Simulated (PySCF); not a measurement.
**1,3-difluoropropane (C3H6F2): NMR shifts, electronic excitations and K edges in gas and solvents**

Aim: compute the NMR shifts, electronic excitations and K edges of 1,3-difluoropropane (C3H6F2) (`FCCCF`), and see what a dielectric continuum does where one was used.

The runs use PySCF 2.14.0, with density-fitted response routines of our own; the level of theory stands in each step. All values are computed, except where a source is named. Atoms count from 0, in the outputs and in this text.

**What was measured.**

NIST CCCBDB Release 22 (SRD 101), experimental dipoles reports, for the gas: dipole moment 2.082 D.

How close the calculation comes is told below.

### Step 1. The molecule as given

11 atoms, charge 0, multiplicity 1; geometry from: GFN2-xTB.

Bonds of the start (Å): F0–C1 1.37, C1–C2 1.52, C2–C3 1.52, C3–F4 1.38, C1–H5 1.09, C1–H6 1.09, C2–H7 1.09, C2–H8 1.09, C3–H9 1.09, C3–H10 1.09.

### Step 2. Optimising the geometry at PBE0-D3(BJ)/def2-SVP

Job settings and geometry (Å):

```
{"job": {"xc": "PBE0", "basis": "def2-SVP", "d3": "d3bj", "grid": 1, "kind": "geom"}, "charge": 0, "multiplicity": 1}
F      1.641802     0.487714    -1.088431
C      1.183766    -0.439182    -0.182147
C      0.041636     0.151101     0.634660
C     -1.207433     0.347827    -0.215022
F     -1.744866    -0.873110    -0.548674
H      0.852390    -1.309415    -0.756620
H      2.034684    -0.705933     0.451937
H     -0.185854    -0.525509     1.458993
H      0.346565     1.116355     1.040160
H     -1.982797     0.892312     0.332650
H     -0.974468     0.860511    -1.153470
```

Output:

```text
step   0  E = -317.03567398  max force = 0.021324
step   1  E = -317.03009488  max force = 0.043266
step   2  E = -317.03638040  max force = 0.017777
step   3  E = -317.03726021  max force = 0.002212
step   4  E = -317.03734113  max force = 0.000771
step   5  E = -317.03736563  max force = 0.000341
step   6  E = -317.03737991  max force = 0.000349
optimisation converged
```

Wall time 28 s (1 thread, shared host).

Along the way: (the energy doesn't fall at every step)

```tsv
step	energy from step 0 (eV)	largest force component (eV/Å)
0	0.0000	1.0965
1	0.1518	2.2248
2	-0.0192	0.9141
3	-0.0432	0.1137
4	-0.0454	0.0396
5	-0.0460	0.0175
6	-0.0464	0.0179
```

Distances of close pairs at the start and the end, largest changes first:

```tsv
bond	before (Å)	after (Å)	change (Å)
C2–C3	1.523	1.511	-0.013
C2–H7	1.090	1.103	+0.013
C1–C2	1.523	1.511	-0.012
C2–H8	1.090	1.103	+0.012
C1–H5	1.094	1.103	+0.009
C1–H6	1.094	1.103	+0.009
C3–H9	1.094	1.103	+0.008
C3–H10	1.094	1.103	+0.008
```

The end geometry stands in the next job.

```tsv
at the end point	value
point group (found at 0.08 Å tolerance)	C2
rotational constants (GHz, main isotopes)	9.221, 2.992, 2.791
dipole moment (D)	1.98
```

### Step 3. Nuclear shieldings: PBE0/pcSseg-1 in cyclohexane

Job settings and geometry (Å):

```
{"job": {"kind": "nmr", "xc": "PBE0", "basis": "pcSseg-1", "solvent": "cyclohexane", "pop": true}, "charge": 0, "multiplicity": 1}
F      0.571920     1.169944     1.513678
C     -0.315103     0.159476     1.221964
C     -0.560890     0.103253    -0.267551
C      0.688165    -0.227432    -1.050666
F      1.153663    -1.469656    -0.684442
H      0.117584    -0.793365     1.570137
H     -1.252043     0.344113     1.773740
H     -1.334594    -0.655563    -0.472866
H     -0.955456     1.072624    -0.614419
H      0.483978    -0.235738    -2.134383
H      1.478487     0.513123    -0.843631
```

Level: GIAO PBE0/pcSseg-1 NMR shielding, non-relativistic, IEF-PCM cyclohexane.

Output:

```text
coarse grid: 9152 points
cycle   1  E = -317.1483569166  dE =  3.872e-01  |g| = 5.876e-01  |ddm| = 2.637e+00
cycle   2  E = -317.1123695518  dE =  3.599e-02  |g| = 7.964e-01  |ddm| = 8.161e-01
cycle   3  E = -317.2027355376  dE = -9.037e-02  |g| = 5.133e-02  |ddm| = 4.864e-01
cycle   4  E = -317.2031402351  dE = -4.047e-04  |g| = 2.463e-02  |ddm| = 4.621e-02
cycle   5  E = -317.2032805201  dE = -1.403e-04  |g| = 3.492e-03  |ddm| = 1.976e-02
cycle   6  E = -317.2032829998  dE = -2.480e-06  |g| = 4.817e-04  |ddm| = 2.409e-03
final grid: 89064 points
cycle   7  E = -317.2460584468  dE = -3.116e-05  |g| = 7.286e-03  |ddm| = 1.853e-02
cycle   8  E = -317.2460515020  dE =  6.945e-06  |g| = 9.823e-03  |ddm| = 1.103e-02
cycle   9  E = -317.2460702218  dE = -1.872e-05  |g| = 8.615e-04  |ddm| = 5.805e-03
cycle  10  E = -317.2460703444  dE = -1.226e-07  |g| = 1.835e-04  |ddm| = 7.201e-04
cycle  11  E = -317.2460703496  dE = -5.196e-09  |g| = 2.485e-05  |ddm| = 1.245e-04
cycle  12  E = -317.2460703497  dE = -1.079e-10  |g| = 8.619e-06  |ddm| = 2.227e-05
converged SCF energy = -317.2460703497

GIAO shielding tensors (ppm)
atom      isotropic    diamagn.    paramagn.     s11        s22        s33       span
  0 F      430.098     473.636     -43.538    381.255    440.796    468.244     86.989
  1 C      105.763     242.061    -136.298     67.890     81.516    167.884     99.994
  2 C      150.071     249.544     -99.473    143.538    150.533    156.142     12.605
  3 C      105.607     242.035    -136.428     67.843     81.508    167.468     99.625
  4 F      430.297     473.685     -43.388    381.146    442.148    467.595     86.449
  5 H       26.484      28.524      -2.039     22.698     26.818     29.937      7.238
  6 H       26.705      27.845      -1.140     22.228     26.669     31.219      8.991
  7 H       29.543      29.921      -0.378     25.691     27.892     35.046      9.355
  8 H       29.546      29.899      -0.353     25.758     27.863     35.017      9.259
  9 H       26.694      27.831      -1.137     22.239     26.651     31.191      8.952
 10 H       26.503      28.495      -1.992     22.703     26.762     30.043      7.341
```

It took 11 s on 1 thread, shared host.

Shifts follow as δ = σ(reference) − σ, with reference shieldings (ppm) from runs at the same level and on the same kind of geometry: ¹H TMS 31.26, ¹³C TMS 184.8, ¹⁹F CFCl3 178.6. The references are single molecules in the same continuum, so shifts against H2O, NH3, PH3, H3PO4 or CFCl3 are not on the usual liquid scales and can be off by tens of ppm. Atoms listed in one row are averaged.

```tsv
atoms	environment	σ (ppm)	δ (ppm)
C1, C3	sp3 CH2 bonded to F	105.7	79.1
C2	sp3 CH2	150.1	34.7
H5, H6, H9, H10	hydrogen on an sp3 CH2 bonded to F	26.60	4.66
H7, H8	hydrogen on an sp3 CH2	29.54	1.71
F0, F4	fluorine on an sp3 carbon	430.2	-251.6
```

Charges from the same density, by scheme (e):

```tsv
atoms	Mulliken	IAO	Hirshfeld	ESP fit
F0, F4	-0.35	-0.34	-0.13	-0.27
C1, C3	0.15	0.04	0.02	0.15
C2	-0.35	-0.29	-0.08	-0.05
```

Mayer bond orders: F0–C1 0.87, C1–C2 1.04, C2–C3 1.04, C3–F4 0.87.

### Step 4. Nuclear shieldings: PBE0/pcSseg-1 in water

The job, as its differences from that of step 3:

```diff
@@ -1,2 +1,2 @@
-{"job": {"kind": "nmr", "xc": "PBE0", "basis": "pcSseg-1", "solvent": "cyclohexane", "pop": true}, "charge": 0, "multiplicity": 1}
+{"job": {"kind": "nmr", "xc": "PBE0", "basis": "pcSseg-1", "solvent": "water", "pop": false}, "charge": 0, "multiplicity": 1}
 F      0.571920     1.169944     1.513678
```

Level: GIAO PBE0/pcSseg-1 NMR shielding, non-relativistic, IEF-PCM water.

Output:

```text
coarse grid: 9152 points
cycle   1  E = -317.1548761930  dE =  3.808e-01  |g| = 5.806e-01  |ddm| = 2.637e+00
cycle   2  E = -317.1230547211  dE =  3.182e-02  |g| = 7.701e-01  |ddm| = 7.461e-01
cycle   3  E = -317.2067069331  dE = -8.365e-02  |g| = 4.915e-02  |ddm| = 4.474e-01
cycle   4  E = -317.2070831351  dE = -3.762e-04  |g| = 2.287e-02  |ddm| = 4.360e-02
cycle   5  E = -317.2072036437  dE = -1.205e-04  |g| = 3.402e-03  |ddm| = 1.800e-02
cycle   6  E = -317.2072060161  dE = -2.372e-06  |g| = 4.847e-04  |ddm| = 2.283e-03
final grid: 89064 points
cycle   7  E = -317.2499845493  dE = -3.123e-05  |g| = 7.252e-03  |ddm| = 1.848e-02
cycle   8  E = -317.2499782336  dE =  6.316e-06  |g| = 9.651e-03  |ddm| = 1.078e-02
cycle   9  E = -317.2499961981  dE = -1.796e-05  |g| = 8.451e-04  |ddm| = 5.603e-03
cycle  10  E = -317.2499963161  dE = -1.181e-07  |g| = 1.718e-04  |ddm| = 6.766e-04
cycle  11  E = -317.2499963207  dE = -4.546e-09  |g| = 2.350e-05  |ddm| = 1.161e-04
cycle  12  E = -317.2499963208  dE = -9.538e-11  |g| = 8.776e-06  |ddm| = 2.078e-05
converged SCF energy = -317.2499963208

GIAO shielding tensors (ppm)
atom      isotropic    diamagn.    paramagn.     s11        s22        s33       span
  0 F      434.357     474.232     -39.875    385.201    445.129    472.741     87.540
  1 C      105.040     242.536    -137.496     66.267     80.430    168.423    102.157
  2 C      150.406     249.335     -98.929    143.954    150.737    156.528     12.574
  3 C      104.892     242.503    -137.611     66.243     80.412    168.021    101.778
  4 F      434.584     474.277     -39.693    385.111    446.469    472.172     87.061
  5 H       26.470      28.610      -2.139     22.634     26.846     29.931      7.297
  6 H       26.536      27.730      -1.194     22.065     26.465     31.077      9.012
  7 H       29.390      29.731      -0.341     25.470     27.714     34.986      9.516
  8 H       29.397      29.713      -0.316     25.540     27.689     34.960      9.420
  9 H       26.524      27.715      -1.190     22.076     26.448     31.049      8.973
 10 H       26.484      28.572      -2.088     22.633     26.786     30.034      7.401
```

Wall time 8.7 s (1 thread, shared host).

Key values: δ C1 80.5, C2 35.1, F0 -253.9, H5 4.74, H7 1.85 ppm (means over like atoms).

### Step 5. Ultraviolet spectrum: CAM-B3LYP/def2-SVPD

The job, as its differences from that of step 4:

```diff
@@ -1,2 +1,2 @@
-{"job": {"kind": "nmr", "xc": "PBE0", "basis": "pcSseg-1", "solvent": "water", "pop": false}, "charge": 0, "multiplicity": 1}
+{"job": {"kind": "uv", "xc": "CAM-B3LYP", "basis": "def2-SVPD", "dynamic": true, "nstates": 6, "ntriplets": 0}, "charge": 0, "multiplicity": 1}
 F      0.571920     1.169944     1.513678
```

Level: TDDFT CAM-B3LYP/def2-SVPD, vertical, gas phase, core orbitals frozen in the response.

Output:

```text
coarse grid: 9152 points
cycle   1  E = -317.1653354100  dE =  4.391e-01  |g| = 5.990e-01  |ddm| = 3.861e+00
cycle   2  E = -317.1429333553  dE =  2.240e-02  |g| = 7.546e-01  |ddm| = 1.100e+00
cycle   3  E = -317.2302563416  dE = -8.732e-02  |g| = 4.641e-02  |ddm| = 5.341e-01
cycle   4  E = -317.2305925548  dE = -3.362e-04  |g| = 1.791e-02  |ddm| = 6.500e-02
cycle   5  E = -317.2306628966  dE = -7.034e-05  |g| = 4.589e-03  |ddm| = 2.936e-02
cycle   6  E = -317.2306679640  dE = -5.067e-06  |g| = 3.443e-04  |ddm| = 7.104e-03
final grid: 89064 points
cycle   7  E = -317.2783852064  dE = -2.335e-05  |g| = 4.529e-03  |ddm| = 4.199e-02
cycle   8  E = -317.2783839842  dE =  1.222e-06  |g| = 5.529e-03  |ddm| = 9.184e-03
cycle   9  E = -317.2783891871  dE = -5.203e-06  |g| = 3.698e-04  |ddm| = 4.003e-03
cycle  10  E = -317.2783892120  dE = -2.498e-08  |g| = 1.418e-04  |ddm| = 5.295e-04
cycle  11  E = -317.2783892166  dE = -4.558e-09  |g| = 1.262e-05  |ddm| = 1.753e-04
cycle  12  E = -317.2783892166  dE = -4.832e-11  |g| = 3.695e-06  |ddm| = 2.970e-05
converged SCF energy = -317.2783892166

Static polarisability (au): isotropic 40.381, principal 38.978 39.130 43.035

Singlet excitations
state   eV       nm        f      main configurations
  1   9.0381    137.2   0.00113   H->L 0.83
  2   9.0835    136.5   0.02212   H-1->L 0.87
  3   9.4686    130.9   0.00388   H-2->L 0.56, H->L+1 0.29
  4   9.7476    127.2   0.03031   H-1->L+1 0.53, H-3->L 0.33
  5   9.7673    126.9   0.01304   H->L+2 0.70
  6   9.8287    126.1   0.00240   H-1->L+2 0.67, H-1->L+4 0.09
```

Run time: 21 s. Hardware: 1 thread, shared host.

Frontier orbitals and where they lie:

```tsv
orbital	eV	atoms
HOMO−3	-11.97	F4 32 %, F0 32 %, C2 12 %
HOMO−2	-11.55	F4 22 %, F0 21 %, C3 13 %
HOMO−1	-10.97	F0 17 %, C2 16 %, F4 16 %
HOMO	-10.93	F0 18 %, F4 17 %, C1 14 %
LUMO	1.30	C2 18 %, C3 17 %, C1 16 %
LUMO+1	1.92	H9 14 %, H6 14 %, C1 13 %
LUMO+2	2.13	H7 13 %, H8 13 %, F4 11 %
```

With each of the 6 states as a Gaussian band of 0.4 eV half-width at 1/e, the curve within the window shown has maxima at 127 nm (ε 2,000) L/(mol cm). Beyond the last state computed it falls off for lack of states. The curve at chosen wavelengths:

nm, ε (L/mol/cm) and a bar:
```
      122        795 ###########
      123       1121 ################
      124       1451 #####################
      125       1736 ##########################
      126       1930 #############################
      127       2010 ##############################
      128       1979 ##############################
      129       1866 ############################
      130       1711 #########################
      131       1555 #######################
      132       1423 #####################
      133       1324 ###################
      134       1252 ##################
      135       1189 #################
      136       1119 ################
      137       1031 ###############
      138        921 #############
      139        793 ###########
      140        656 #########
      141        521 #######
      142        397 #####
      143        291 ###
      144        205 ##
      145        139 #
      146         91
```

Ground-state properties from the same run:

```tsv
property	computed	measured
dipole moment (D)	2.20	2.08
polarisability (Å³)	5.98	–
HOMO–LUMO gap (eV)	12.23	–
−ε(HOMO) (eV)	10.93	–
C6 with itself (au)	818	–
```

Measured: gas; NIST CCCBDB Release 22 (SRD 101), experimental dipoles.

[end of part 1 of 2]
